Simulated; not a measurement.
With plane-wave PAW PBEsol, Ni in the fcc (Cu type) structure (Fm-3m) relaxes to a = 3.464 Å. Ni has 12 nearest neighbours from 2.45 Å (cuboctahedral).

Electronic character: metallic (no gap). The magnetic state found is ferromagnetic.

Measured, for comparison: a (Å) 3.508 [static lattice; 0 K; as given in Daniel Mejia-Rodriguez, S. B. Trickey, Physical review. B. (2018), arXiv:1807.09216] against 3.464. The calculation is for a static lattice.

Symmetry was held in the PBEsol relaxation. Magnetic state: ferromagnetic, chosen from 3 collinear starts compared on coarse meshes (ties went to the first, and starts can fall back to one state), not a proven ground state. Textbook magnetic order: ferromagnetic.

Potentials: the earlier of the program's two PAW sets. The files were generated under PBE; for other functionals the program regenerates the frozen cores, and for LDA and PBEsol the local potential too.
